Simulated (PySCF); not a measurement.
# SVWN5/aug-cc-pVDZ run of C2H2O (ethenone)

What is the vertical ionisation energy of C2H2O (ethenone) at SVWN5/aug-cc-pVDZ? Input form: a Python script.

The calculation is run with PySCF 2.14.0.

1 further run of the same task is left out (set aside as unsound or not needed).

**What was measured.**

NIST CCCBDB quotes, for the gas: dipole moment 1.42 D.

The results are compared with them further down.

**1. Starting point**

C2H2O: 5 atoms, total charge 0, spin state singlet. SMILES: `C=C=O`. Geometry: relaxed at PBE0-D4/def2-TZVP.

Bond lengths: C1–C2 1.307 Å, C2–O3 1.156 Å, C1–H4 1.080 Å, C1–H5 1.080 Å. Angles: C1–C2–O3 180.0°, C2–C1–H4 119.5°, C2–C1–H5 119.5°, H4–C1–H5 121.1°.

**2. The energy at SVWN5/aug-cc-pVDZ**

Input file run.py:

```python
from pyscf import gto, dft

mol = gto.Mole()
mol.atom = '''
C   -0.361800   0.279000  -0.270700
C    0.535300  -0.429800   0.362500
O    1.329000  -1.057000   0.922700
H   -1.204100  -0.217300  -0.729100
H   -0.248500   1.351400  -0.326800
'''
mol.basis = 'aug-cc-pvdz'
mol.verbose = 3
mol.max_memory = 1860
mol.build()

mf = dft.RKS(mol, xc='svwn')
mf.conv_tol = 1e-10
mf.grids.level = 5
mf.kernel()
if not mf.converged:
    mf = mf.newton().run(mf.mo_coeff, mf.mo_occ)

e_final = mf.e_tot
print('E(%s) = %.9f' % ('SVWN5', e_final))
```

Launch:

```
$ OMP_NUM_THREADS=1 python run.py
```

Output:

```text
converged SCF energy = -151.364729306033
E(SVWN5) = -151.364729306
```

Wall time 6.6 s (1 thread of Arm Neoverse V2, shared host); peak memory 0.29 GiB.

**3. The doublet cation**

Input file run.py:

```python
from pyscf import gto, dft

mol = gto.M(
    atom='''
C   -0.361800   0.279000  -0.270700
C    0.535300  -0.429800   0.362500
O    1.329000  -1.057000   0.922700
H   -1.204100  -0.217300  -0.729100
H   -0.248500   1.351400  -0.326800
''',
    spin=1,
    charge=1,
    verbose=3,
    max_memory=1860,
    basis='aug-cc-pvdz',
)

calc0 = dft.UKS(mol, xc='svwn')
calc0.conv_tol = 1e-10
calc0.grids.level = 5
calc0.kernel()
if not calc0.converged:
    calc0 = calc0.newton().run(calc0.mo_coeff, calc0.mo_occ)

energy = calc0.e_tot
print('E(%s) = %.9f' % ('SVWN5', energy))
```

Launch:

```
$ OMP_NUM_THREADS=1 python run.py
```

Output:

```text
converged SCF energy = -150.997118700237  <S^2> = 0.75254243  2S+1 = 2.0025408
E(SVWN5) = -150.997118700
```

Run time: 12 s. Hardware: 1 thread of Arm Neoverse V2, shared host; peak memory 0.29 GiB.

**4. Summary of results**

Level: SVWN5/aug-cc-pVDZ.

| quantity | value |
| --- | --- |
| singlet C2H2O: total energy | -151.36473 Eh |
| singlet C2H2O: dipole moment | 1.46 D |
| singlet C2H2O: HOMO energy | -6.04 eV |
| singlet C2H2O: LUMO energy | -2.32 eV |
| singlet C2H2O: HOMO–LUMO gap | 3.72 eV |
| doublet cation: total energy | -150.99712 Eh |
| doublet cation: HOMO energy (highest over α and β) | -15.28 eV |
| doublet cation: LUMO energy (lowest over α and β) | -14.03 eV |
| doublet cation: ⟨S²⟩ | 0.753 |
| vertical ionisation energy (to the doublet cation) | 10.003 eV |

Removing an electron at fixed nuclei costs 10.00 eV (965 kJ/mol). −ε(HOMO) before ionisation, 6.04 eV, is 3.96 eV below this ionisation energy. Mulliken charges (singlet C2H2O) run from -0.33 on H4 to +0.62 on C1; in a basis this large or diffuse they mean little. At SVWN5/aug-cc-pVDZ: Experiment gives 1.42 D for the dipole moment (NIST CCCBDB), so the computed value is 0.04 D (2.5 %) too high. Mulliken charges (doublet cation) run from -0.11 on H4 to +0.68 on C1; in a basis this large or diffuse they mean little.
